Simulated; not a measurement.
In the unnamed program at the PBE level (PAW), BaS in the rock salt structure (Fm-3m) relaxes to a = 6.429 Å. Ba has 6 nearest neighbours from 3.21 Å (octahedral); S has 6 nearest neighbours from 3.21 Å (octahedral). Its formation energy from the elements is -2.13 eV/atom, with no fitted shifts.

It is gapped at this level: 2.23 eV (indirect). The valence maximum lies at Γ and the conduction minimum at X (3 equivalent valleys). Gap from PBE with spin–orbit coupling: 2.19 eV. The electron mass is 0.34, 0.34, 1.3 mₑ (principal values).

The bulk modulus is 41.7 GPa.

Measured, for comparison: gap (eV) 3.88 [optical gap; below room temperature; 113 K; as given in M J Lucero, T M Henderson, G E Scuseria, Journal of Physics Condensed Matter (2012), arXiv:1111.4515] against 2.23 (2.19 with spin–orbit coupling); a (Å) 6.389 [room temperature; as given in M J Lucero, T M Henderson, G E Scuseria, Journal of Physics Condensed Matter (2012), arXiv:1111.4515] against 6.429; ΔH_f (eV/atom) -2.38 [room temperature; 298 K; as given in Yubo Zhang, Daniil A. Kitchaev, Julia Yang et al., npj Computational Materials (2018), doi:10.1038/s41524-018-0065-z] against -2.13. The calculation is for a static lattice.

The cell was relaxed with PBE under the symmetry of its start. The references are the lowest solids computed at this level, not always the standard phases. Scalar-relativistic: spin–orbit coupling is off unless named, which matters more the heavier the elements.

Potentials: the later of the program's two PAW sets.
